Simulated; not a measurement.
# B₂H₃Cl (SMILES BBCl): single points off equilibrium

A test off equilibrium: a structure displaced at random from a GFN2-xTB minimum is computed at several levels, and each is set against CCSD(T).

Computed with an electronic-structure code, Gaussian basis. Level: single points in def2-TZVPP.

Cores are frozen in the correlated methods.

## Step 1: Where the work starts

SMILES `BBCl`, 6 atoms, charge 0, spin multiplicity 1.

Atoms are counted from 1 here; the program's logs count them from 0.

Bond lengths: B1–B2 1.661 Å, B1–H4 1.160 Å, B1–H5 1.183 Å, B2–Cl3 1.700 Å, B2–H6 1.109 Å. Angles: B2–B1–H4 125.0°, B2–B1–H5 124.3°, H4–B1–H5 110.5°, B1–B2–Cl3 121.2°, B1–B2–H6 124.7°, Cl3–B2–H6 114.1°.

Coordinates:

```mol
B2ClH3
  3D, bonds by distance, orders not assigned

  6  5  0  0  0  0  0  0  0  0999 V2000
   -0.3220    0.0568   -0.8017 B   0  0
    0.3680   -0.1757    0.6908 B   0  0
   -0.1701    0.6869    2.0538 Cl  0  0
    0.0637    0.7992   -1.6048 H   0  0
   -1.2355   -0.5678   -1.2192 H   0  0
    1.2254   -0.8494    0.8917 H   0  0
  1  2  8  0
  1  4  8  0
  1  5  8  0
  2  3  8  0
  2  6  8  0
M  END
```

## Step 2: CCSD(T)/def2-TZVPP

run/in.yaml

```yaml
crystal:
  periodic: [false, false, false]
  atoms:
    - {symbol: B, position_ang: [-0.322000, 0.056800, -0.801700]}
    - {symbol: B, position_ang: [0.368000, -0.175700, 0.690800]}
    - {symbol: Cl, position_ang: [-0.170100, 0.686900, 2.053800]}
    - {symbol: H, position_ang: [0.063700, 0.799200, -1.604800]}
    - {symbol: H, position_ang: [-1.235500, -0.567800, -1.219200]}
    - {symbol: H, position_ang: [1.225400, -0.849400, 0.891700]}
basis:
  gaussian: {orbitals: def2-TZVPP}
correlation: {method: ccsd_t}
output: {forces: true}
```

The command line of these runs was not kept.

The program printed:

```text
Functional definition: HF
  name "HF"
  cite "Fock, Z. Phys. 61, 126 (1930) doi:10.1007/BF01340294"
  parent pbe
  exchange = exact_x
  correlation = 0
854 factors; integrals over basis functions are off by at most 1.8e-3 eV
mean field evaluation 1: about -13893.9854 eV, gradient 1.5e1 eV
mean field evaluation 2: about -13893.9859 eV, gradient 1.5e1 eV
mean field evaluation 4: about -13894.9977 eV, gradient 8.2e-1 eV
mean field evaluation 8: about -13895.0009 eV, gradient 5.3e-4 eV
mean field -13895.00088967 eV, -510.6318643253 hartree, gradient 3.6e-6 eV, S^2 0.000000; 0 other end points of the search recorded, 0 dependent functions left out
7 core orbitals not correlated: weight in the atoms' cores, before any rotation towards them, 1.000 or more for the frozen orbitals, at most 0.000 for the correlated occupied ones
reference -13895.00088967 eV, -510.6318643253 hartree; 8, 8 occupied and 131, 131 virtual orbitals, 854 factors
second order -10.47637828 eV of doubles, -0.00000000 eV of singles
cycle   1  -11.30803073 eV  change   -8.3e-1 eV  update   7.0e-2
cycle   2  -11.61039874 eV  change   -3.0e-1 eV  update   2.1e-2
cycle   3  -11.65510779 eV  change   -4.5e-2 eV  update   1.0e-2
cycle   4  -11.64936396 eV  change    5.7e-3 eV  update   3.5e-3
cycle   5  -11.64855175 eV  change    8.1e-4 eV  update   1.3e-3
cycle   6  -11.64858194 eV  change   -3.0e-5 eV  update   4.2e-4
cycle   7  -11.64857744 eV  change    4.5e-6 eV  update   1.2e-4
cycle   8  -11.64860859 eV  change   -3.1e-5 eV  update   4.9e-5
cycle   9  -11.64861632 eV  change   -7.7e-6 eV  update   2.1e-5
cycle  10  -11.64860597 eV  change    1.0e-5 eV  update   9.3e-6
cycle  11  -11.64860869 eV  change   -2.7e-6 eV  update   4.4e-6
perturbative correction -0.43902431 eV, -0.0161338459 hartree
the calculation of the forces begins
mean field evaluation 16: about -13895.0014 eV, gradient 8.8e-2 eV
Total energy: -13907.08852266 eV, -511.0760766447 hartree
Atom 0 at    -0.322000     0.056800    -0.801700 Å, force    -0.259722    -0.527104     0.073377 eV/Å
Atom 1 at     0.368000    -0.175700     0.690800 Å, force    -1.180594     0.853958    -1.305978 eV/Å
Atom 2 at    -0.170100     0.686900     2.053800 Å, force    -0.622799     0.847131     1.217229 eV/Å
Atom 3 at     0.063700     0.799200    -1.604800 Å, force     0.518011     0.792239    -0.424593 eV/Å
Atom 4 at    -1.235500    -0.567800    -1.219200 Å, force    -0.353994    -0.319328     0.159918 eV/Å
Atom 5 at     1.225400    -0.849400     0.891700 Å, force     1.899098    -1.646897     0.280047 eV/Å
Dipole moment:     0.037004    -0.057196    -0.092511 e Å
```

Run time: 27 s. Hardware: 4 threads, shared host; peak memory 1.6 GiB.

## Step 3: PBE0-D4/def2-TZVPP

run/in.yaml, as its differences from that of step 2:

```diff
@@ -11,3 +11,3 @@
   gaussian: {orbitals: def2-TZVPP}
-correlation: {method: ccsd_t}
-output: {forces: true}
+hamiltonian: {xc: pbe0, dispersion: d4}
+output: {forces: true, orbitals: {seedname: orbitals}}
```

The log in run was not kept; the run's report gives a total energy of -13918.124353 eV.

It took 0.9 s on 4 threads, shared host; peak memory 0.24 GiB.

## Step 4: wB97M-V/def2-TZVPP

run/in.yaml, as its differences from that of step 3:

```diff
@@ -11,3 +11,3 @@
   gaussian: {orbitals: def2-TZVPP}
-hamiltonian: {xc: pbe0, dispersion: d4}
-output: {forces: true, orbitals: {seedname: orbitals}}
+hamiltonian: {xc: {name: wB97M-V}}
+output: {forces: true}
```

The log in run was not kept; the run's report gives a total energy of -13922.733266 eV.

Wall time 2.4 s (4 threads, shared host); peak memory 0.3 GiB.

## Step 5: r2SCAN-D4/def2-TZVPP

run/in.yaml, as its differences from that of step 4:

```diff
@@ -11,3 +11,3 @@
   gaussian: {orbitals: def2-TZVPP}
-hamiltonian: {xc: {name: wB97M-V}}
+hamiltonian: {xc: r2scan, dispersion: d4}
 output: {forces: true}
```

The program printed:

```text
Functional definition: r2SCAN
  name "r2SCAN"
  cite "Furness, Kaplan, Ning, Perdew & Sun, J. Phys. Chem. Lett. 11, 8208 (2020) doi:10.1021/acs.jpclett.0c02405"
  cite "Furness, Kaplan, Ning, Perdew & Sun, J. Phys. Chem. Lett. 11, 9248 (2020) doi:10.1021/acs.jpclett.0c03077"
  parent r2scan
  parameter k0 = 0.174
  parameter k1 = 0.065
  parameter a1 = 4.9479
  exchange = r2scan_x(k0 = k0, k1 = k1, a1 = a1)
  correlation = r2scan_c
809 factors; their error is unknown
mean field evaluation 1: about -13918.5909 eV, gradient 3.4e1 eV
mean field evaluation 2: about -13916.5870 eV, gradient 4.4e1 eV
mean field evaluation 4: about -13922.3918 eV, gradient 1.4e0 eV
mean field evaluation 8: about -13922.3787 eV, gradient 4.8e-2 eV
mean field evaluation 16: about -13922.3787 eV, gradient 6.0e-5 eV
mean field -13922.37866199 eV, -511.6379789009 hartree, gradient 6.0e-5 eV, S^2 0.000000; 0 other end points of the search recorded, 0 dependent functions left out
the calculation of the forces begins
reference -13922.37867380 eV, -511.6379793351 hartree; 15, 15 occupied and 131, 131 virtual orbitals, 809 factors
Total energy: -13922.39838144 eV, -511.6387035775 hartree
Atom 0 at    -0.322000     0.056800    -0.801700 Å, force    -0.049186    -0.579317     0.542838 eV/Å
Atom 1 at     0.368000    -0.175700     0.690800 Å, force    -1.411996     0.965503    -1.634983 eV/Å
Atom 2 at    -0.170100     0.686900     2.053800 Å, force    -0.595433     0.807998     1.146285 eV/Å
Atom 3 at     0.063700     0.799200    -1.604800 Å, force     0.489844     0.784710    -0.460999 eV/Å
Atom 4 at    -1.235500    -0.567800    -1.219200 Å, force    -0.359776    -0.311347     0.116292 eV/Å
Atom 5 at     1.225400    -0.849400     0.891700 Å, force     1.926546    -1.667547     0.290567 eV/Å
Dipole moment:     0.031089    -0.055784    -0.106706 e Å
```

It took 1.3 s on 4 threads, shared host; peak memory 0.16 GiB.

## Step 6: PBE-D4/def2-TZVPP

run/in.yaml, as its differences from that of step 5:

```diff
@@ -11,3 +11,3 @@
   gaussian: {orbitals: def2-TZVPP}
-hamiltonian: {xc: r2scan, dispersion: d4}
+hamiltonian: {xc: pbe, dispersion: d4}
 output: {forces: true}
```

The log in run was not kept; the run's report gives a total energy of -13916.616206 eV.

It took 0.7 s on 4 threads, shared host; peak memory 0.14 GiB.

## Step 7: r2SCANh-D4/def2-TZVPP

run/in.yaml, as its differences from that of step 6:

```diff
@@ -11,3 +11,3 @@
   gaussian: {orbitals: def2-TZVPP}
-hamiltonian: {xc: pbe, dispersion: d4}
+hamiltonian: {xc: {name: r2SCANh}, dispersion: d4}
 output: {forces: true}
```

The log in run was not kept; the run's report gives a total energy of -13922.362000 eV.

Wall time 1.6 s (4 threads, shared host); peak memory 0.25 GiB.

## Step 8: r2SCAN0-D4/def2-TZVPP

run/in.yaml, as its differences from that of step 7:

```diff
@@ -11,3 +11,3 @@
   gaussian: {orbitals: def2-TZVPP}
-hamiltonian: {xc: {name: r2SCANh}, dispersion: d4}
+hamiltonian: {xc: {name: r2SCAN0}, dispersion: d4}
 output: {forces: true}
```

The program printed:

```text
Functional definition: r2SCAN0
  name "r2SCAN0"
  cite "Bursch, Neugebauer, Ehlert & Grimme, J. Chem. Phys. 156, 134105 (2022) doi:10.1063/5.0086040"
[... 3 set-up lines as earlier in the session ...]
  parameter a = 0.25
[... 3 set-up lines as earlier in the session ...]
  exchange = (1 - a)*r2scan_x(k0 = k0, k1 = k1, a1 = a1) + a*exact_x
[... 1 set-up line as earlier in the session ...]
840 factors; their error is unknown
mean field evaluation 1: about -13920.5499 eV, gradient 2.3e1 eV
mean field evaluation 2: about -13920.9466 eV, gradient 2.2e1 eV
mean field evaluation 4: about -13922.2737 eV, gradient 6.1e-1 eV
mean field evaluation 8: about -13922.2997 eV, gradient 3.2e-1 eV
mean field evaluation 16: about -13922.2998 eV, gradient 2.8e-5 eV
mean field -13922.29982876 eV, -511.6350818333 hartree, gradient 2.8e-5 eV, S^2 0.000000; 0 other end points of the search recorded, 0 dependent functions left out
the calculation of the forces begins
reference -13922.29983812 eV, -511.6350821772 hartree; 15, 15 occupied and 131, 131 virtual orbitals, 840 factors
Total energy: -13922.32325409 eV, -511.6359426982 hartree
Atom 0 at    -0.322000     0.056800    -0.801700 Å, force    -0.138686    -0.559530     0.351253 eV/Å
Atom 1 at     0.368000    -0.175700     0.690800 Å, force    -1.356132     0.976964    -1.447588 eV/Å
Atom 2 at    -0.170100     0.686900     2.053800 Å, force    -0.549812     0.730770     1.023475 eV/Å
Atom 3 at     0.063700     0.799200    -1.604800 Å, force     0.478457     0.731082    -0.375140 eV/Å
Atom 4 at    -1.235500    -0.567800    -1.219200 Å, force    -0.282781    -0.270670     0.176505 eV/Å
Atom 5 at     1.225400    -0.849400     0.891700 Å, force     1.848954    -1.608616     0.271495 eV/Å
Dipole moment:     0.037778    -0.065016    -0.117745 e Å
```

Run time: 1.6 s. Hardware: 4 threads, shared host; peak memory 0.25 GiB.

## Step 9: Comparison

```
    method  RMS force component (eV/Å)  RMS error against CCSD(T) (eV/Å)  angle to CCSD(T) forces (°)  dipole (D)
   CCSD(T)                       0.897                         reference                    reference        0.55
   PBE0-D4                       0.938                             0.143                          8.5        0.61
   wB97M-V                       0.881                             0.091                          5.8        0.58
 r2SCAN-D4                       0.956                             0.159                          9.2        0.60
    PBE-D4                       1.025                             0.227                         11.2        0.48
r2SCANh-D4                       0.930                             0.135                          8.2        0.63
r2SCAN0-D4                       0.894                             0.114                          7.3        0.67
```

Energy less the free neutral atoms in their ground states at the same level (atoms from separate runs):

Differences are taken before rounding.

```
      method                    rung  energy less atoms (kcal/mol)  from CCSD(T) (kcal/mol)
      PBE-D4                     GGA                        -469.9                    -20.4
   r2SCAN-D4                meta-GGA                        -469.7                    -20.3
     PBE0-D4                  hybrid                        -467.2                    -17.8
  r2SCANh-D4                  hybrid                        -468.0                    -18.6
  r2SCAN0-D4                  hybrid                        -465.7                    -16.3
     wB97M-V  range-separated hybrid                        -467.0                    -17.6
Hartree-Fock            wavefunction                        -370.8                    +78.6
         MP2            wavefunction                        -458.4                     -9.0
        CCSD            wavefunction                        -444.6                     +4.9
     CCSD(T)            wavefunction                        -449.4                        0
```

Cost and force error (times from a shared host):

```
    method   time  RMS force error (eV/Å)
   CCSD(T)   27 s                       0
   PBE0-D4  0.9 s                   0.143
   wB97M-V  2.4 s                   0.091
 r2SCAN-D4  1.3 s                   0.159
    PBE-D4  0.7 s                   0.227
r2SCANh-D4  1.6 s                   0.135
r2SCAN0-D4  1.6 s                   0.114
```

## Step 10: Outcome

| quantity | value |
| --- | --- |
| energy less free atoms, CCSD(T)/def2-TZVPP | -449.4 kcal/mol |
| RMS force component | 0.881 to 1.025 eV/Å over the methods |
| RMS force error | PBE0-D4 0.143, wB97M-V 0.091, r2SCAN-D4 0.159, PBE-D4 0.227, r2SCANh-D4 0.135, r2SCAN0-D4 0.114 eV/Å |
| HOMO and LUMO, PBE0-D4 | -8.07 and -2.03 eV |
| T1 diagnostic | 0.012 |

What this shows: Against CCSD(T) the functionals' energies less atoms differ by -20.4 to -16.3 kcal/mol, PBE-D4 by -20.4 kcal/mol. A larger basis would deepen the CCSD(T) value, while the functionals are nearly converged already, so the order here is not reliable. For forces wB97M-V does best and PBE-D4 worst. Frozen-core CCSD(T) forces in triple zeta carry basis errors of their own, and this is one geometry, so small gaps rank nothing.
